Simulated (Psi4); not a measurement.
**C4H4 (1-buten-3-yne) at M06-2X/cc-pVDZ**

What is the vertical ionisation energy of C4H4 (1-buten-3-yne) at M06-2X/cc-pVDZ? 

The calculation is run with Psi4 1.11.

**What was measured.**

From NIST CCCBDB, for the gas: dipole moment 0.22 D.

The results are compared with them further down.

**1. The structure to begin with**

C4H4: 8 atoms, total charge 0, spin state singlet. SMILES: `C#CC=C`. The shape is that of a PBE0-D4/def2-TZVP optimisation.

Bond lengths: C1–C2 1.203 Å, C2–C3 1.418 Å, C3–C4 1.332 Å, C1–H5 1.064 Å, C3–H6 1.087 Å, C4–H7 1.083 Å, C4–H8 1.083 Å. Angles: C1–C2–C3 178.4°, C2–C3–C4 124.2°, C2–C1–H5 179.5°, C2–C3–H6 116.0°, C4–C3–H6 119.8°, C3–C4–H7 120.7°, C3–C4–H8 121.4°, H7–C4–H8 117.8°.

**2. The energy at M06-2X/cc-pVDZ**

Input file calc.dat:

```
memory 2200 MB

molecule mol {
  0 1
  C     -1.091410     1.580200    -0.894340
  C     -0.344360     0.836000    -0.315100
  C      0.557310    -0.009980     0.378930
  C      0.447630    -1.336260     0.433930
  H     -1.757270     2.231190    -1.409380
  H      1.379720     0.485740     0.888310
  H      1.169620    -1.929270     0.981270
  H     -0.361240    -1.857610    -0.063610
  symmetry c1
  no_reorient
  no_com
}

set {
  puream               true
  e_convergence        1e-09
  d_convergence        1e-08
  scf_type             pk
  dft_radial_points    99
  dft_spherical_points 590
}

e_tot, wfn = energy("m06-2x/cc-pVDZ", return_wfn=True)
oeprop(wfn, "QUADRUPOLE", "MAYER_INDICES", "WIBERG_LOWDIN_INDICES", title="M06-2X")
print_variables()
```

Command:

```
$ psi4 calc.dat calc.out -n 1
```

calc.out:

```text
[...]
  Running in c1 symmetry.
[...]
  Nuclear repulsion =   90.450175795155275
[...]
  Multiplicity = 1
[...]
  Nalpha       = 14
  Nbeta        = 14
[...]
    Number of basis functions: 76
[...]
   @RKS iter   1:  -154.52054566804426   -6.14097e-01   6.58281e-03 ADIIS/DIIS
[...]
   @RKS iter  12:  -154.67333337728621   -1.44951e-12   2.24196e-09 DIIS
[...]
    Orbital Energies [Eh]
    ---------------------
    Doubly Occupied:
       1A    -10.575591     2A    -10.561786     3A    -10.553392
       4A    -10.548142     5A     -0.907708     6A     -0.827612
       7A     -0.701712     8A     -0.602109     9A     -0.561160
      10A     -0.512881    11A     -0.443479    12A     -0.404212
      13A     -0.337320    14A     -0.300882
[...]
  @RKS Final Energy:  -154.67333337728621
   => Energetics <=
    Nuclear Repulsion Energy =             90.4501757951552747
    One-Electron Energy =                -385.4157686637859115
    Two-Electron Energy =                 151.4117586896525722
    DFT Exchange-Correlation Energy =     -11.1194991983081053
    Empirical Dispersion Energy =           0.0000000000000000
    VV10 Nonlocal Energy =                  0.0000000000000000
    Total Energy =                       -154.6733333772862125
[...]
 Multipole Moments:
 ------------------------------------------------------------------------------------
     Multipole            Electronic (a.u.)      Nuclear  (a.u.)        Total (a.u.)
 ------------------------------------------------------------------------------------
 L = 1.  Multiply by 2.5417464519 to convert [e a0] to [Debye]
 Dipole X            :          4.1427239           -4.0707535            0.0719703
 Dipole Y            :        -10.2308865           10.1096757           -0.1212108
 Dipole Z            :          3.8077731           -3.7471190            0.0606541
 Magnitude           :                                                    0.1534624
 L = 2.  Multiply by 1.3450342976 to convert [e a0^2] to [Debye ang]
 Quadrupole XX       :        -78.5981887           62.1882739          -16.4099148
 Quadrupole XY       :         71.9194578          -73.3266245           -1.4071667
[...]
```

It took 68 s on 1 thread of Intel Xeon at 2.50GHz (Skylake/Cascade Lake), shared host; peak memory 1.4 GiB.

**3. The doublet cation: energy and forces at UM06-2X/cc-pVDZ**

Input file run_ase.py:

```python
import numpy as np
from ase.calculators.psi4 import Psi4
from ase import Atoms

mol = Atoms(['C', 'C', 'C', 'C', 'H', 'H', 'H', 'H'], positions=[
    [-1.091410, 1.580200, -0.894340],
    [-0.344360, 0.836000, -0.315100],
    [0.557310, -0.009980, 0.378930],
    [0.447630, -1.336260, 0.433930],
    [-1.757270, 2.231190, -1.409380],
    [1.379720, 0.485740, 0.888310],
    [1.169620, -1.929270, 0.981270],
    [-0.361240, -1.857610, -0.063610],
])
calc = Psi4(atoms=mol, method='m06-2x', basis='cc-pVDZ', memory='2200MB', num_threads=1, charge=1, multiplicity=2, label='c4h4', reference='uks')
calc.psi4.set_options({'puream': True, 'e_convergence': 1e-09, 'd_convergence': 1e-08, 'scf_type': 'pk', 'dft_radial_points': 99, 'dft_spherical_points': 590, 'maxiter': 100})
mol.calc = calc

forces = mol.get_forces()
print(f'energy: {mol.get_potential_energy():.6f} eV')
print('forces / eV A^-1')
print(np.round(forces, 5))
```

Command:

```
$ python run_ase.py
```

c4h4.dat, cut to the lines that bear on the results:

```text
[...]
  Running in c1 symmetry.
[...]
  Nuclear repulsion =   90.450175795155275
[...]
  Multiplicity = 2
[...]
  Nalpha       = 14
  Nbeta        = 13
[...]
    Number of basis functions: 76
[...]
   @UKS iter   1:  -154.26939966112909   -3.62951e-01   3.89940e-03 DIIS/ADIIS
[...]
   @UKS iter  16:  -154.32506101425429   -7.27596e-12   8.09964e-09 DIIS
[...]
   @S^2 Observed:                7.807778310E-01
[...]
  @UKS Final Energy:  -154.32506101425429
   => Energetics <=
    Nuclear Repulsion Energy =             90.4501757951552747
    One-Electron Energy =                -378.0693097267177905
    Two-Electron Energy =                 144.2450484685835761
    DFT Exchange-Correlation Energy =     -10.9509755512753628
    Empirical Dispersion Energy =           0.0000000000000000
    VV10 Nonlocal Energy =                  0.0000000000000000
    Total Energy =                       -154.3250610142542882
[...]
 Multipole Moments:
 ------------------------------------------------------------------------------------
     Multipole            Electronic (a.u.)      Nuclear  (a.u.)        Total (a.u.)
 ------------------------------------------------------------------------------------
 L = 1.  Multiply by 2.5417464519 to convert [e a0] to [Debye]
 Dipole X            :         -0.7896625            0.7451945           -0.0444680
 Dipole Y            :          1.6101391           -1.8506709           -0.2405318
 Dipole Z            :         -0.6926460            0.6859619           -0.0066842
 Magnitude           :                                                    0.2446991
[...]
  -Total Gradient:
     Atom            X                  Y                   Z
    ------   -----------------  -----------------  -----------------
       1        0.032413156709    -0.031457619096     0.025049411401
       2       -0.057093792746     0.061083277243    -0.044681187148
       3        0.009058611059    -0.079412021833     0.013890965728
       4        0.010838551429     0.055839709276     0.001901920521
       5        0.008518330708    -0.008725186114     0.006629235910
       6       -0.004000052054    -0.004294917667    -0.002291283572
       7       -0.004931783984     0.003211917421    -0.003659016343
       8        0.005201617156     0.003744822863     0.003164098784
[...]
```

Standard output:

```text
energy: -4199.398808 eV
forces / eV A^-1
[[-1.66675  1.61762 -1.28809]
 [ 2.93588 -3.14103  2.2976 ]
 [-0.46581  4.08353 -0.7143 ]
 [-0.55734 -2.87139 -0.0978 ]
 [-0.43803  0.44867 -0.34089]
 [ 0.20569  0.22085  0.11782]
 [ 0.2536  -0.16516  0.18815]
 [-0.26748 -0.19257 -0.1627 ]]
```

Run time: 2.9 min. Hardware: 1 thread of Intel Xeon at 2.50GHz (Skylake/Cascade Lake), shared host; peak memory 1.4 GiB.

**4. Outcome**

At M06-2X/cc-pVDZ:

| quantity | value |
| --- | --- |
| singlet C4H4: total energy | -154.67333 Eh |
| singlet C4H4: dipole moment | 0.39 D |
| singlet C4H4: HOMO energy | -8.19 eV |
| singlet C4H4: LUMO energy | 0.19 eV |
| singlet C4H4: HOMO–LUMO gap | 8.38 eV |
| doublet cation: total energy | -154.32506 Eh |
| doublet cation: HOMO energy (highest over α and β) | -15.82 eV |
| doublet cation: LUMO energy (lowest over α and β) | -10.61 eV |
| doublet cation: ⟨S²⟩ | 0.781 |
| doublet cation: largest force on an atom | 4.875 eV/Å |
| vertical ionisation energy (to the doublet cation) | 9.477 eV |

The vertical ionisation energy comes to 9.48 eV (914 kJ/mol). The negative HOMO energy of the first species, 8.19 eV, lies 1.29 eV below that difference. At M06-2X/cc-pVDZ: Experiment gives 0.22 D for the dipole moment (NIST CCCBDB), so the computed value is 0.17 D (77 %) too high.
